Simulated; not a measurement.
# CHSi+ (quintet): one geometry, many settings

What do other methods and options give for CHSi+ (quintet) at this geometry, and how long do they take?

Program: an electronic-structure code, Gaussian basis. Level of theory: the settings change from run to run. These are calculated values, not measurements.

14 further runs of the same task are left out: 5 that didn't finish, 9 set aside as unsound or not needed.

### Step 1. The system

The geometry is a PBE0/def2-TZVP stationary point (not a proven minimum) of the parent state, kept for this charge and spin.

3 atoms, charge 1, spin multiplicity 5.

Atoms are counted from 1 here; the program's logs count them from 0.

Bond lengths: Si1–C2 1.840 Å, Si1–H3 1.533 Å. Angles: C2–Si1–H3 97.9°.

### Step 2. NEVPT2(6,7)/6-31G

in.yaml reads:

```yaml
crystal:
  periodic: [false, false, false]
  atoms:
    - {symbol: Si, position_ang: [0.000000, -0.083231, 0.527232]}
    - {symbol: C, position_ang: [0.000000, 0.076222, -1.305753]}
    - {symbol: H, position_ang: [0.000000, 1.410897, 0.868536]}
basis:
  gaussian: {orbitals: 6-31G}
total_charge: 1
magnetization: {spin_polarized: false, initial_magnetization: 4}
correlation: {method: sc_nevpt2, electrons: all, active_space: {window: {electrons: 6, orbitals: 7}}}
accuracy: high
```

Started as:

```sh
> dft run in.yaml --threads 1 --pin off --events-out ev --progress --plain --max-ram 2393MiB
```

Standard output:

```text
Functional definition: HF
  name "HF"
  cite "Fock, Z. Phys. 61, 126 (1930) doi:10.1007/BF01340294"
  parent pbe
  exchange = exact_x
  correlation = 0
536 factors; integrals over basis functions are off by at most 3.7e-9 eV
mean field evaluation 1: about -8890.9297 eV, gradient 1.3e1 eV
mean field evaluation 2: about -8890.9353 eV, gradient 1.3e1 eV
mean field evaluation 4: about -8892.7414 eV, gradient 3.0e0 eV
mean field evaluation 8: about -8893.0622 eV, gradient 2.3e-1 eV
mean field evaluation 16: about -8889.6039 eV, gradient 8.2e0 eV
mean field -8893.06257079 eV, -326.8140215422 hartree, gradient 3.7e-8 eV, S^2 6.000000; 1 other end points of the search recorded, 0 dependent functions left out
reference -8893.06257079 eV, -326.8140215422 hartree; 12, 8 occupied and 12, 16 virtual orbitals, 536 factors
state -8893.94675967 eV, -326.8465148842 hartree
state -8893.94675967 eV, -326.8465148842 hartree; corrected -8895.07480718 eV, -326.8879698656 hartree
state -8893.72033384 eV, -326.8381938883 hartree
state -8893.72033384 eV, -326.8381938883 hartree; corrected -8895.08364928 eV, -326.8882948066 hartree
state -8893.72033384 eV, -326.8381938883 hartree; corrected -8895.08364928 eV, -326.8882948066 hartree
WARN: the results are in doubt because another end's mean lies 0.226 eV lower, and its corrected mean 0.009 eV higher
Total energy: -8895.08364928 eV, -326.8882948066 hartree
In doubt: another end's mean lies 0.226 eV lower, and its corrected mean 0.009 eV higher
```

Run time: 0.9 s. Hardware: 1 thread of Arm Neoverse V2, shared host.

From the report: 72 determinants; active occupations 1.96, 1.00, 1.00, 1.00, 1.00, 0.03, 0.01. Mind the lines of doubt at the end of the log.

### Step 3. MP2 on UHF/6-31G

Edit in.yaml of step 2 so:

```diff
@@ -9,4 +9,5 @@
 total_charge: 1
-magnetization: {spin_polarized: false, initial_magnetization: 4}
-correlation: {method: sc_nevpt2, electrons: all, active_space: {window: {electrons: 6, orbitals: 7}}}
+magnetization: {spin_polarized: true, initial_magnetization: 4}
+correlation: {method: mp2, electrons: outside_noble_gas}
 accuracy: high
+output: {forces: true}
```

The command is unchanged.

Standard output, shortened:

```text
Functional definition: HF
  name "HF"
  cite "Fock, Z. Phys. 61, 126 (1930) doi:10.1007/BF01340294"
  parent pbe
[...]
536 factors; integrals over basis functions are off by at most 3.7e-9 eV
[...]
mean field -8893.12901963 eV, -326.8164634920 hartree, gradient 4.4e-8 eV, S^2 6.010346; 1 other end points of the search recorded, 0 dependent functions left out
6 core orbitals not correlated: weight in the atoms' cores, before any rotation towards them, 1.000 or more for the frozen orbitals, at most 0.000 for the correlated occupied ones
reference -8893.12901963 eV, -326.8164634920 hartree; 6, 2 occupied and 12, 16 virtual orbitals, 536 factors
second order -1.61770625 eV of doubles, -0.00000000 eV of singles
[...]
Total energy: -8894.74672588 eV, -326.8759131003 hartree
Atom 0 at     0.000000    -0.083231     0.527232 Å, force     0.000000     1.039065     0.212753 eV/Å
Atom 1 at     0.000000     0.076222    -1.305753 Å, force     0.000000    -0.662198    -1.051232 eV/Å
Atom 2 at     0.000000     1.410897     0.868536 Å, force     0.000000    -0.376867     0.838479 eV/Å
Dipole moment:     0.000000    -0.089775     0.345127 e Å
```

Wall time 0.42 s (1 thread of Arm Neoverse V2, shared host).

From the report: ⟨S²⟩ of the determinant 6.010 (pure quintet: 6.00).

### Step 4. CCSD on ROHF/cc-pVDZ

in.yaml reads:

```yaml
crystal:
  periodic: [false, false, false]
  atoms:
    - {symbol: Si, position_ang: [0.000000, -0.083231, 0.527232]}
    - {symbol: C, position_ang: [0.000000, 0.076222, -1.305753]}
    - {symbol: H, position_ang: [0.000000, 1.410897, 0.868536]}
basis:
  gaussian: {orbitals: cc-pVDZ}
total_charge: 1
magnetization: {spin_polarized: false, initial_magnetization: 4}
hamiltonian: {pseudopotentials: {relativity: scalar}}
correlation: {method: ccsd, electrons: valence}
```

Launched as before.

Standard output, shortened:

```text
Functional definition: HF
  name "HF"
  cite "Fock, Z. Phys. 61, 126 (1930) doi:10.1007/BF01340294"
  parent pbe
[...]
361 factors; integrals over basis functions are off by at most 1.1e-3 eV
[...]
mean field -8909.82784513 eV, -327.4301340104 hartree, gradient 4.7e-6 eV, S^2 6.000000; 2 other end points of the search recorded, 0 dependent functions left out
determinant -8909.82784513 eV, -327.4301340104 hartree, with singles and doubles -8913.70996188 eV, -327.5727991693 hartree
determinant -8907.45818944 eV, -327.3430507699 hartree, with singles and doubles -8911.40012289 eV, -327.4879141522 hartree
6 core orbitals not correlated: weight in the atoms' cores, before any rotation towards them, 1.000 or more for the frozen orbitals, at most 0.000 for the correlated occupied ones
reference -8909.82784513 eV, -327.4301340104 hartree; 6, 2 occupied and 25, 29 virtual orbitals, 361 factors
second order -2.97042421 eV of doubles, -0.05149122 eV of singles
cycle   1  -3.88227294 eV  change   -1.6e-4 eV  update   1.3e-3
[...]
cycle   7  -3.88286776 eV  change   -3.3e-6 eV  update   7.2e-6
Total energy: -8913.71071290 eV, -327.5728267688 hartree
Relativity: scalar
```

It took 0.66 s on 1 thread of Arm Neoverse V2, shared host.

From the report: correlation -3.8829 eV; T1 0.042; largest double amplitude 0.06.

### Step 5. BCCD on ROHF/aug-cc-pVDZ

in.yaml reads:

```yaml
crystal:
  periodic: [false, false, false]
  atoms:
    - {symbol: Si, position_ang: [0.000000, -0.083231, 0.527232]}
    - {symbol: C, position_ang: [0.000000, 0.076222, -1.305753]}
    - {symbol: H, position_ang: [0.000000, 1.410897, 0.868536]}
basis:
  gaussian: {orbitals: aug-cc-pVDZ}
total_charge: 1
magnetization: {spin_polarized: false, initial_magnetization: 4}
correlation: {method: bccd, electrons: outside_noble_gas}
accuracy: high
```

The command is unchanged.

Standard output, shortened:

```text
Functional definition: HF
  name "HF"
  cite "Fock, Z. Phys. 61, 126 (1930) doi:10.1007/BF01340294"
  parent pbe
[...]
1123 factors; integrals over basis functions are off by at most 3.1e-9 eV
[...]
mean field -8894.75475863 eV, -326.8762082982 hartree, gradient 2.9e-8 eV, S^2 6.000000; 2 other end points of the search recorded, 0 dependent functions left out
determinant -8894.75475863 eV, -326.8762082982 hartree, with singles and doubles -8898.71191833 eV, -327.0216312350 hartree
determinant -8892.38834390 eV, -326.7892441608 hartree, with singles and doubles -8896.41313517 eV, -326.9371525119 hartree
6 core orbitals not correlated: weight in the atoms' cores, before any rotation towards them, 1.000 or more for the frozen orbitals, at most 0.000 for the correlated occupied ones
reference -8894.75475863 eV, -326.8762082982 hartree; 6, 2 occupied and 47, 51 virtual orbitals, 1123 factors
second order -3.06280861 eV of doubles, -0.05160022 eV of singles
cycle   1  -3.97100563 eV  change   -1.7e-1 eV  update   2.4e-2
[...]
cycle  26  -3.98401642 eV  change   2.1e-10 eV  update  4.4e-10
Total energy: -8898.73877504 eV, -327.0226182010 hartree
```

Wall time 4.5 s (1 thread of Arm Neoverse V2, shared host); peak memory 0.34 GiB.

From the report: correlation -3.9840 eV; largest double amplitude 0.05.

### Step 6. CCSD/cc-pVDZ

in.yaml reads:

```yaml
crystal:
  periodic: [false, false, false]
  atoms:
    - {symbol: Si, position_ang: [0.000000, -0.083231, 0.527232]}
    - {symbol: C, position_ang: [0.000000, 0.076222, -1.305753]}
    - {symbol: H, position_ang: [0.000000, 1.410897, 0.868536]}
basis:
  gaussian: {orbitals: cc-pVDZ, point_charges: [{charge: -1.00, position_ang: [2.783, -0.394, 0.201]}]}
total_charge: 1
magnetization: {spin_polarized: true, initial_magnetization: 4}
hamiltonian: {xc: {name: r2SCAN}}
correlation: {method: ccsd, electrons: valence, diis_vectors: 12}
output: {forces: true}
```

The command is unchanged.

Standard output, shortened:

```text
Functional definition: r2SCAN
  name "r2SCAN"
  cite "Furness, Kaplan, Ning, Perdew & Sun, J. Phys. Chem. Lett. 11, 8208 (2020) doi:10.1021/acs.jpclett.0c02405"
  cite "Furness, Kaplan, Ning, Perdew & Sun, J. Phys. Chem. Lett. 11, 9248 (2020) doi:10.1021/acs.jpclett.0c03077"
  parent r2scan
[...]
361 factors; integrals over basis functions are off by at most 1.1e-3 eV
[...]
mean field -8918.22680803 eV, -327.7387902039 hartree, gradient 3.0e-6 eV, S^2 6.006150; 2 other end points of the search recorded, 0 dependent functions left out
6 core orbitals not correlated: weight in the atoms' cores, before any rotation towards them, 1.000 or more for the frozen orbitals, at most 0.000 for the correlated occupied ones
reference -8899.95907257 eV, -327.0674633081 hartree; 6, 2 occupied and 25, 29 virtual orbitals, 361 factors
second order -3.20073548 eV of doubles, -0.18164023 eV of singles
cycle   1  -3.82507864 eV  change   -4.4e-1 eV  update   5.5e-2
[...]
cycle  12  -4.02001992 eV  change    7.6e-7 eV  update   2.1e-6
[...]
Total energy: -8903.97909249 eV, -327.2151963152 hartree
Atom 0 at     0.000000    -0.083231     0.527232 Å, force     2.387823     0.888188    -0.980562 eV/Å
Atom 1 at     0.000000     0.076222    -1.305753 Å, force    -0.062215    -0.709515    -0.126989 eV/Å
Atom 2 at     0.000000     1.410897     0.868536 Å, force    -0.007238    -0.430109     0.795695 eV/Å
Dipole moment:     0.293730    -0.127662     0.425771 e Å
```

Run time: 3.7 s. Hardware: 1 thread of Arm Neoverse V2, shared host.

From the report: ⟨S²⟩ of the determinant 6.006 (pure quintet: 6.00); correlation -4.0200 eV; T1 0.019; largest double amplitude 0.05. The orbitals are Kohn-Sham ones, so correlation energy and T1 don't compare with those on Hartree-Fock orbitals.

### Step 7. CCSD/def2-SVPD

Edit in.yaml of step 6 so:

```diff
@@ -7,3 +7,3 @@
 basis:
-  gaussian: {orbitals: cc-pVDZ, point_charges: [{charge: -1.00, position_ang: [2.783, -0.394, 0.201]}]}
+  gaussian: {orbitals: def2-SVPD}
 total_charge: 1
@@ -11,3 +11,4 @@
 hamiltonian: {xc: {name: r2SCAN}}
-correlation: {method: ccsd, electrons: valence, diis_vectors: 12}
+correlation: {method: ccsd, electrons: all}
+accuracy: high
 output: {forces: true}
```

The command is unchanged.

Standard output, shortened:

```text
Functional definition: r2SCAN
  name "r2SCAN"
  cite "Furness, Kaplan, Ning, Perdew & Sun, J. Phys. Chem. Lett. 11, 8208 (2020) doi:10.1021/acs.jpclett.0c02405"
  cite "Furness, Kaplan, Ning, Perdew & Sun, J. Phys. Chem. Lett. 11, 9248 (2020) doi:10.1021/acs.jpclett.0c03077"
  parent r2scan
[...]
987 factors; integrals over basis functions are off by at most 3.8e-9 eV
[...]
mean field -8909.49004479 eV, -327.4177200767 hartree, gradient 5.2e-8 eV, S^2 6.006333; 2 other end points of the search recorded, 0 dependent functions left out
reference -8891.04593379 eV, -326.7399114992 hartree; 12, 8 occupied and 40, 44 virtual orbitals, 987 factors
second order -3.67076126 eV of doubles, -0.22346232 eV of singles
cycle   1  -4.29168077 eV  change   -4.0e-1 eV  update   5.5e-2
[...]
cycle  24  -4.48673652 eV  change   3.0e-10 eV  update   1.0e-9
[...]
Total energy: -8895.53267030 eV, -326.9047960250 hartree
Atom 0 at     0.000000    -0.083231     0.527232 Å, force     0.000000     1.210644    -0.902679 eV/Å
Atom 1 at     0.000000     0.076222    -1.305753 Å, force     0.000000    -0.735880     0.121303 eV/Å
Atom 2 at     0.000000     1.410897     0.868536 Å, force    -0.000000    -0.474764     0.781377 eV/Å
Dipole moment:    -0.000000    -0.051112     0.323966 e Å
```

Run time: 31 s. Hardware: 1 thread of Arm Neoverse V2, shared host; peak memory 0.39 GiB.

From the report: ⟨S²⟩ of the determinant 6.006 (pure quintet: 6.00); correlation -4.4867 eV; T1 0.012; largest double amplitude 0.05. The orbitals are Kohn-Sham ones, so correlation energy and T1 don't compare with those on Hartree-Fock orbitals.

### Step 8. All runs side by side

Where basis and cores are those of an earlier FCI/6-31G run (-8895.4612 eV), and the state is the same kind, the miss against it is given. † marks a result that the program doubts.

```
                                                   level         correlated  functions  energy (eV)  from FCI (meV)    time
                                     NEVPT2(6,7)/6-31G †                all         24   -8895.0836                   0.9 s
                                        MP2 on UHF/6-31G  outside noble gas         24   -8894.7467           714.5  0.42 s
                   CCSD on ROHF/cc-pVDZ (relativity set)            valence         37   -8913.7107                  0.66 s
                                BCCD on ROHF/aug-cc-pVDZ  outside noble gas         59   -8898.7388                   4.5 s
CCSD/cc-pVDZ (beside a point charge, on r2SCAN orbitals)            valence         37   -8903.9791                   3.7 s
                     CCSD/def2-SVPD (on r2SCAN orbitals)                all         52   -8895.5327                    31 s
```

### Step 9. Outcome

| quantity | value |
| --- | --- |
| runs | 6 |
| quickest | MP2 on UHF/6-31G, 0.42 s |
| slowest | CCSD/def2-SVPD (on r2SCAN orbitals), 31 s |

What this shows: Total energies in different bases, with other cores or another treatment of relativity can't be set against each other. CCSD/def2-SVPD (on r2SCAN orbitals) took 74 times as long as MP2 on UHF/6-31G; the jobs differ in more than the method.
